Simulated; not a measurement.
**AlBH (quartet): one geometry, many settings at distance B1–H3 = 1.056 Å**

What do other methods and options give for AlBH (quartet) at this geometry, and how long do they take?

The runs use an electronic-structure code, Gaussian basis; the settings change from run to run.

21 further runs of the same task are left out: 1 for a mislabelled method, 10 that didn't finish, 10 set aside as unsound or not needed.

## Step 1: What is computed

The geometry derives from a PBE0/def2-TZVP stationary point (not a proven minimum). One bond is set to the value named and the two fragments are kept rigid.

3 atoms, charge 0, spin multiplicity 4.

Atoms are counted from 1 here; the program's logs count them from 0.

Bond lengths: B1–Al2 1.941 Å, B1–H3 1.056 Å. Angles: Al2–B1–H3 180.0°.

## Step 2: CASSCF(3,5)/6-31G*

Contents of in.yaml:

```yaml
crystal:
  periodic: [false, false, false]
  atoms:
    - {symbol: B, position_ang: [0.000000, 0.000000, 0.294933]}
    - {symbol: Al, position_ang: [0.000000, 0.000000, -1.645867]}
    - {symbol: H, position_ang: [0.000000, 0.000000, 1.350933]}
basis:
  gaussian: {orbitals: "6-31G*"}
magnetization: {spin_polarized: false, initial_magnetization: 3}
correlation: {active_space: {window: {electrons: 3, orbitals: 5}}}
output: {forces: true}
```

Started as:

```bash
$ dft run in.yaml --threads 1 --pin off --events-out ev --progress --plain --max-ram 2393MiB
```

The program printed:

```text
Functional definition: HF
  name "HF"
  cite "Fock, Z. Phys. 61, 126 (1930) doi:10.1007/BF01340294"
  parent pbe
  exchange = exact_x
  correlation = 0
336 factors; integrals over basis functions are off by at most 1.1e-3 eV
mean field evaluation 1: about -7265.4196 eV, gradient 9.1e0 eV
mean field evaluation 2: about -7265.4392 eV, gradient 9.2e0 eV
mean field evaluation 4: about -7266.2892 eV, gradient 2.3e0 eV
mean field evaluation 8: about -7266.3747 eV, gradient 5.1e-1 eV
mean field evaluation 16: about -7266.3956 eV, gradient 9.6e-7 eV
mean field evaluation 32: about -7266.3602 eV, gradient 5.9e-1 eV
mean field -7266.39558953 eV, -267.0351125754 hartree, gradient 9.6e-7 eV, S^2 3.750000; 4 other end points of the search recorded, 0 dependent functions left out
reference -7266.39558953 eV, -267.0351125754 hartree; 11, 8 occupied and 25, 28 virtual orbitals, 336 factors
state -7266.70244479 eV, -267.0463892983 hartree
the calculation of the forces begins
Total energy: -7266.70244479 eV, -267.0463892983 hartree
Atom 0 at     0.000000     0.000000     0.294933 Å, force    -0.000000    -0.000000    -4.562700 eV/Å
Atom 1 at     0.000000     0.000000    -1.645867 Å, force    -0.000000    -0.000000    -0.060534 eV/Å
Atom 2 at     0.000000     0.000000     1.350933 Å, force     0.000000    -0.000000     4.623234 eV/Å
Dipole moment:     0.000000     0.000000    -0.207735 e Å
```

It took 0.51 s on 1 thread of Arm Neoverse V1, shared host.

From the report: 10 determinants; active occupations 1.00, 0.97, 0.97, 0.03, 0.03.

## Step 3: CASCI(5,7)/cc-pVDZ

Edit in.yaml of step 2 so:

```diff
@@ -7,5 +7,5 @@
 basis:
-  gaussian: {orbitals: "6-31G*"}
+  gaussian: {orbitals: cc-pVDZ}
 magnetization: {spin_polarized: false, initial_magnetization: 3}
-correlation: {active_space: {window: {electrons: 3, orbitals: 5}}}
+correlation: {active_space: {window: {electrons: 5, orbitals: 7}, fixed_orbitals: true}}
 output: {forces: true}
```

Same command.

The program printed, shortened:

```text
Functional definition: HF
  name "HF"
  cite "Fock, Z. Phys. 61, 126 (1930) doi:10.1007/BF01340294"
  parent pbe
[...]
359 factors; integrals over basis functions are off by at most 9.5e-4 eV
[...]
mean field -7266.85978689 eV, -267.0521715136 hartree, gradient 1.7e-6 eV, S^2 3.750000; 4 other end points of the search recorded, 0 dependent functions left out
reference -7266.85978689 eV, -267.0521715136 hartree; 11, 8 occupied and 26, 29 virtual orbitals, 359 factors
state -7267.30921818 eV, -267.0686878091 hartree
[...]
Total energy: -7267.30921818 eV, -267.0686878091 hartree
Atom 0 at     0.000000     0.000000     0.294933 Å, force     0.000000    -0.000000    -4.161724 eV/Å
Atom 1 at     0.000000     0.000000    -1.645867 Å, force     0.000000     0.000000    -0.605187 eV/Å
Atom 2 at     0.000000     0.000000     1.350933 Å, force    -0.000000     0.000000     4.766912 eV/Å
Dipole moment:     0.000000    -0.000000    -0.222015 e Å
```

It took 0.45 s on 1 thread of Arm Neoverse V1, shared host.

From the report: 68 determinants; active occupations 1.97, 1.01, 0.98, 0.98, 0.02, 0.02, 0.01.

## Step 4: NEVPT4(SD)(3,6)/6-31G

Contents of in.yaml:

```yaml
crystal:
  periodic: [false, false, false]
  atoms:
    - {symbol: B, position_ang: [0.000000, 0.000000, 0.294933]}
    - {symbol: Al, position_ang: [0.000000, 0.000000, -1.645867]}
    - {symbol: H, position_ang: [0.000000, 0.000000, 1.350933]}
basis:
  gaussian: {orbitals: 6-31G}
magnetization: {spin_polarized: false, initial_magnetization: 3}
correlation: {method: fic_nevpt4_sd, electrons: outside_noble_gas, active_space: {window: {electrons: 3, orbitals: 6}}}
scf: {lower_state_search: off}
```

The command is unchanged.

The program printed, shortened:

```text
Functional definition: HF
  name "HF"
  cite "Fock, Z. Phys. 61, 126 (1930) doi:10.1007/BF01340294"
  parent pbe
[...]
296 factors; integrals over basis functions are off by at most 1.9e-4 eV
[...]
mean field -7265.99961218 eV, -267.0205606762 hartree, gradient 9.2e-7 eV, S^2 3.750000; 0 other end points of the search recorded, 0 dependent functions left out
reference -7265.99961218 eV, -267.0205606762 hartree; 11, 8 occupied and 13, 16 virtual orbitals, 296 factors
state -7266.43609086 eV, -267.0366009719 hartree
state -7266.43609086 eV, -267.0366009719 hartree; corrected -7268.22940215 eV, -267.1025039461 hartree
Total energy: -7268.22940215 eV, -267.1025039461 hartree
Checks for a lower state left out: stability, starts, cluster_reference, orbital_swaps, neighbouring_geometries, increment
```

Run time: 0.66 s. Hardware: 1 thread of Arm Neoverse V1, shared host.

From the report: 8 determinants; active occupations 0.99, 0.97, 0.97, 0.03, 0.03, 0.01.

## Step 5: CCSD on UHF/6-31++G**

Contents of in.yaml:

```yaml
crystal:
  periodic: [false, false, false]
  atoms:
    - {symbol: B, position_ang: [0.000000, 0.000000, 0.294933]}
    - {symbol: Al, position_ang: [0.000000, 0.000000, -1.645867]}
    - {symbol: H, position_ang: [0.000000, 0.000000, 1.350933]}
basis:
  gaussian: {orbitals: "6-31++G**"}
magnetization: {spin_polarized: true, initial_magnetization: 3}
correlation: {method: ccsd, electrons: outside_noble_gas}
scf: {omitted_lower_state_checks: [cluster_reference]}
```

Same command.

The program printed, shortened:

```text
Functional definition: HF
  name "HF"
  cite "Fock, Z. Phys. 61, 126 (1930) doi:10.1007/BF01340294"
  parent pbe
[...]
401 factors; integrals over basis functions are off by at most 1.2e-3 eV
[...]
mean field -7266.55151052 eV, -267.0408425661 hartree, gradient 1.3e-6 eV, S^2 3.758812; 4 other end points of the search recorded, 0 dependent functions left out
6 core orbitals not correlated: weight in the atoms' cores, before any rotation towards them, 1.000 or more for the frozen orbitals, at most 0.000 for the correlated occupied ones
reference -7266.55151052 eV, -267.0408425661 hartree; 5, 2 occupied and 37, 40 virtual orbitals, 401 factors
second order -2.74421053 eV of doubles, -0.00000000 eV of singles
cycle   1  -3.15753905 eV  change   -4.1e-1 eV  update   6.5e-2
[...]
cycle  11  -3.36512705 eV  change   -2.0e-6 eV  update   5.5e-6
Total energy: -7269.91663757 eV, -267.1645087040 hartree
Checks for a lower state left out: cluster_reference
```

Wall time 0.81 s (1 thread of Arm Neoverse V1, shared host).

From the report: ⟨S²⟩ of the determinant 3.759 (pure quartet: 3.75); correlation -3.3651 eV; T1 0.027; largest double amplitude 0.07.

## Step 6: CASCI(7,6)/6-31G

Contents of in.yaml:

```yaml
crystal:
  periodic: [false, false, false]
  atoms:
    - {symbol: B, position_ang: [0.000000, 0.000000, 0.294933]}
    - {symbol: Al, position_ang: [0.000000, 0.000000, -1.645867]}
    - {symbol: H, position_ang: [0.000000, 0.000000, 1.350933]}
basis:
  gaussian: {orbitals: 6-31G}
magnetization: {spin_polarized: false, initial_magnetization: 3}
correlation: {active_space: {window: {electrons: 7, orbitals: 6}, fixed_orbitals: true, states: [{multiplicity: 4, weights: [1, 1, 1, 1]}], root: 1}}
accuracy: high
output: {forces: true}
```

Same command.

The program printed, shortened:

```text
Functional definition: HF
  name "HF"
  cite "Fock, Z. Phys. 61, 126 (1930) doi:10.1007/BF01340294"
  parent pbe
[...]
516 factors; integrals over basis functions are off by at most 3.9e-9 eV
[...]
mean field -7265.99968134 eV, -267.0205632180 hartree, gradient 1.4e-8 eV, S^2 3.750000; 2 other end points of the search recorded, 0 dependent functions left out
reference -7265.99968134 eV, -267.0205632180 hartree; 11, 8 occupied and 13, 16 virtual orbitals, 516 factors
state -7266.19522749 eV, -267.0277494062 hartree
state -7263.20741737 eV, -266.9179494094 hartree
state -7262.55545065 eV, -266.8939900745 hartree
state -7261.31479106 eV, -266.8483966754 hartree
[...]
WARN: the results are in doubt because the space or a class takes a part of the degenerate orbitals at 3.1115 eV
Total energy: -7263.20741737 eV, -266.9179494094 hartree
Atom 0 at     0.000000     0.000000     0.294933 Å, force     0.000000     0.000000    -0.069522 eV/Å
Atom 1 at     0.000000     0.000000    -1.645867 Å, force     0.000000    -0.000000    -4.381913 eV/Å
Atom 2 at     0.000000     0.000000     1.350933 Å, force    -0.000000     0.000000     4.451435 eV/Å
Dipole moment:     0.000000     0.000000     0.079899 e Å
In doubt: the space or a class takes a part of the degenerate orbitals at 3.1115 eV
```

Run time: 0.54 s. Hardware: 1 thread of Arm Neoverse V1, shared host.

From the report: 28 determinants; active occupations (of the averaged states) 2.00, 1.83, 0.91, 0.88, 0.75, 0.62. The program marks this result as in doubt; its last lines say why.

## Step 7: CCSD(T) on UHF/STO-3G

Contents of in.yaml:

```yaml
crystal:
  periodic: [false, false, false]
  atoms:
    - {symbol: B, position_ang: [0.000000, 0.000000, 0.294933]}
    - {symbol: Al, position_ang: [0.000000, 0.000000, -1.645867]}
    - {symbol: H, position_ang: [0.000000, 0.000000, 1.350933]}
basis:
  gaussian: {orbitals: STO-3G}
magnetization: {spin_polarized: true, initial_magnetization: 3}
hamiltonian: {pseudopotentials: {relativity: none}}
correlation: {method: ccsd_t, electrons: outside_noble_gas}
```

The command is unchanged.

The program printed, shortened:

```text
Functional definition: HF
  name "HF"
  cite "Fock, Z. Phys. 61, 126 (1930) doi:10.1007/BF01340294"
  parent pbe
[...]
168 factors; integrals over basis functions are off by at most 2.5e-5 eV
[...]
mean field -7176.91790422 eV, -263.7468682904 hartree, gradient 2.1e-6 eV, S^2 3.785586; 1 other end points of the search recorded, 0 dependent functions left out
determinant -7176.91790422 eV, -263.7468682904 hartree, with singles and doubles -7178.83674816 eV, -263.8173845046 hartree
determinant -7173.86564663 eV, -263.6346998928 hartree, with singles and doubles -7174.92852595 eV, -263.6737599875 hartree
6 core orbitals not correlated: weight in the atoms' cores, before any rotation towards them, 1.000 or more for the frozen orbitals, at most 0.000 for the correlated occupied ones
reference -7176.91790422 eV, -263.7468682904 hartree; 5, 2 occupied and 4, 7 virtual orbitals, 168 factors
second order -1.20467430 eV of doubles, -0.00000000 eV of singles
cycle   1  -1.91822990 eV  change    6.1e-4 eV  update   8.9e-4
[...]
cycle   7  -1.91748799 eV  change   -4.4e-6 eV  update   1.8e-6
perturbative correction -0.03844489 eV, -0.0014128237 hartree
Total energy: -7178.87383710 eV, -263.8187474980 hartree
```

Wall time 0.27 s (1 thread of Arm Neoverse V1, shared host).

From the report: ⟨S²⟩ of the determinant 3.786 (pure quartet: 3.75); correlation -1.9559 eV; T1 0.045; largest double amplitude 0.10.

## Step 8: NEVPT4(SD)(5,4)/6-31G

Contents of in.yaml:

```yaml
crystal:
  periodic: [false, false, false]
  atoms:
    - {symbol: B, position_ang: [0.000000, 0.000000, 0.294933]}
    - {symbol: Al, position_ang: [0.000000, 0.000000, -1.645867]}
    - {symbol: H, position_ang: [0.000000, 0.000000, 1.350933]}
basis:
  gaussian: {orbitals: 6-31G}
magnetization: {spin_polarized: false, initial_magnetization: 3}
correlation: {method: fic_nevpt4_sd, electrons: all, active_space: {window: {electrons: 5, orbitals: 4}, states: [{multiplicity: 4, weights: [0.5, 0.5, 1, 1]}]}}
scf: {lower_state_search: full}
```

The command is unchanged.

The program printed, shortened:

```text
Functional definition: HF
  name "HF"
  cite "Fock, Z. Phys. 61, 126 (1930) doi:10.1007/BF01340294"
  parent pbe
[...]
488 factors; integrals over basis functions are off by at most 1.6e-7 eV
[...]
mean field -7265.99968132 eV, -267.0205632170 hartree, gradient 9.8e-7 eV, S^2 3.750000; 7 other end points of the search recorded, 0 dependent functions left out
reference -7265.99968132 eV, -267.0205632170 hartree; 11, 8 occupied and 13, 16 virtual orbitals, 488 factors
state -7265.81659092 eV, -267.0138347690 hartree
state -7260.17724198 eV, -266.8065925180 hartree
state -7260.07375883 eV, -266.8027895823 hartree
state -7260.07375883 eV, -266.8027895822 hartree
state -7265.81659092 eV, -267.0138347690 hartree; corrected -7268.35807897 eV, -267.1072327320 hartree
state -7260.17724198 eV, -266.8065925180 hartree; corrected -7265.74578101 eV, -267.0112325527 hartree
state -7260.07375883 eV, -266.8027895823 hartree; corrected -7263.13720472 eV, -266.9153691423 hartree
state -7260.07375883 eV, -266.8027895822 hartree; corrected -7263.13720472 eV, -266.9153691423 hartree
an earlier search ended where averaged states of different weights were degenerate, so these states were given the mean of their weights and the orbitals were optimised with it; in the result, neighbours among these states lie up to 1.0e-1 eV apart
WARN: the results are in doubt because the series of the state at -7260.17724198 eV, -266.8065925180 hartree diverges, with the sixth order 1.58 times the fourth; more orbitals belong in the active space
Total energy: -7264.73195495 eV, -266.9739751324 hartree
In doubt: the series of the state at -7260.17724198 eV, -266.8065925180 hartree diverges, with the sixth order 1.58 times the fourth; more orbitals belong in the active space
```

Wall time 1.7 s (1 thread of Arm Neoverse V1, shared host).

From the report: 2 determinants; active occupations (of the averaged states) 1.28, 1.28, 1.28, 1.17. The program marks this result as in doubt; its last lines say why.

## Step 9: MP2 on ROHF/6-31G

Contents of in.yaml:

```yaml
crystal:
  periodic: [false, false, false]
  atoms:
    - {symbol: B, position_ang: [0.000000, 0.000000, 0.294933]}
    - {symbol: Al, position_ang: [0.000000, 0.000000, -1.645867]}
    - {symbol: H, position_ang: [0.000000, 0.000000, 1.350933]}
basis:
  gaussian: {orbitals: 6-31G}
magnetization: {spin_polarized: false, initial_magnetization: 3}
correlation: {method: mp2, electrons: all}
```

Same command.

The program printed:

```text
Functional definition: HF
  name "HF"
  cite "Fock, Z. Phys. 61, 126 (1930) doi:10.1007/BF01340294"
  parent pbe
  exchange = exact_x
  correlation = 0
296 factors; integrals over basis functions are off by at most 1.9e-4 eV
mean field evaluation 1: about -7265.0468 eV, gradient 8.2e0 eV
mean field evaluation 2: about -7265.0492 eV, gradient 8.2e0 eV
mean field evaluation 4: about -7265.8847 eV, gradient 2.2e0 eV
mean field evaluation 8: about -7265.9973 eV, gradient 3.2e-1 eV
mean field evaluation 16: about -7265.0891 eV, gradient 3.7e0 eV
mean field -7265.99961218 eV, -267.0205606762 hartree, gradient 9.2e-7 eV, S^2 3.750000; 2 other end points of the search recorded, 0 dependent functions left out
mean field evaluation 32: about -7266.0504 eV, gradient 3.1e-1 eV
reference -7265.99961218 eV, -267.0205606762 hartree; 11, 8 occupied and 13, 16 virtual orbitals, 296 factors
second order -1.80473810 eV of doubles, -0.03029606 eV of singles
Total energy: -7267.83464635 eV, -267.0879969381 hartree
```

It took 0.21 s on 1 thread of Arm Neoverse V1, shared host.

## Step 10: CASCI(5,6)/cc-pVDZ

Edit in.yaml of step 9 so:

```diff
@@ -7,4 +7,5 @@
 basis:
-  gaussian: {orbitals: 6-31G}
+  gaussian: {orbitals: cc-pVDZ}
 magnetization: {spin_polarized: false, initial_magnetization: 3}
-correlation: {method: mp2, electrons: all}
+correlation: {active_space: {window: {electrons: 5, orbitals: 6}, fixed_orbitals: true}}
+scf: {lower_state_search: off}
```

Same command.

The program printed:

```text
Functional definition: HF
  name "HF"
  cite "Fock, Z. Phys. 61, 126 (1930) doi:10.1007/BF01340294"
  parent pbe
  exchange = exact_x
  correlation = 0
these checks for a lower state are left out or cut short: stability, starts, cluster_reference, orbital_swaps, neighbouring_geometries, increment
359 factors; integrals over basis functions are off by at most 9.5e-4 eV
mean field evaluation 1: about -7265.7124 eV, gradient 9.7e0 eV
mean field evaluation 2: about -7265.7506 eV, gradient 9.7e0 eV
mean field evaluation 4: about -7266.7400 eV, gradient 2.4e0 eV
mean field evaluation 8: about -7266.8388 eV, gradient 4.9e-1 eV
mean field evaluation 16: about -7266.8598 eV, gradient 1.7e-6 eV
mean field -7266.85978689 eV, -267.0521715136 hartree, gradient 1.7e-6 eV, S^2 3.750000; 0 other end points of the search recorded, 0 dependent functions left out
reference -7266.85978689 eV, -267.0521715136 hartree; 11, 8 occupied and 26, 29 virtual orbitals, 359 factors
state -7267.22377399 eV, -267.0655477931 hartree
Total energy: -7267.22377399 eV, -267.0655477931 hartree
Checks for a lower state left out: stability, starts, cluster_reference, orbital_swaps, neighbouring_geometries, increment
```

It took 0.18 s on 1 thread of Arm Neoverse V1, shared host.

From the report: 24 determinants; active occupations 1.98, 1.01, 0.98, 0.98, 0.02, 0.02.

## Step 11: All runs side by side

Where basis and cores are those of an earlier FCI/6-31G run (-7268.3541 eV), and the state is the same kind, the miss against it is given. † marks a result that the program doubts.

```
                                            level         correlated  functions  energy (eV)  from FCI (meV)    time
                               CASSCF(3,5)/6-31G*                            36   -7266.7024                  0.51 s
                               CASCI(5,7)/cc-pVDZ                            37   -7267.3092                  0.45 s
                            NEVPT4(SD)(3,6)/6-31G  outside noble gas         24   -7268.2294           124.7  0.66 s
                            CCSD on UHF/6-31++G**  outside noble gas         48   -7269.9166                  0.81 s
CASCI(7,6)/6-31G (excited root 1 of an average) †                            24   -7263.2074                  0.54 s
                            CCSD(T) on UHF/STO-3G  outside noble gas         15   -7178.8738                  0.27 s
 NEVPT4(SD)(5,4)/6-31G (mean of several states) †                all         24   -7264.7320                   1.7 s
                                MP2 on ROHF/6-31G                all         24   -7267.8346                  0.21 s
                               CASCI(5,6)/cc-pVDZ                            37   -7267.2238                  0.18 s
```

## Step 12: What came out

| quantity | value |
| --- | --- |
| runs | 9 |
| quickest | CASCI(5,6)/cc-pVDZ, 0.18 s |
| slowest | NEVPT4(SD)(5,4)/6-31G (mean of several states) †, 1.7 s |

Total energies in different bases, with other cores or another treatment of relativity can't be set against each other. NEVPT4(SD)(5,4)/6-31G (mean of several states) † took 10 times as long as CASCI(5,6)/cc-pVDZ; the jobs differ in more than the method.
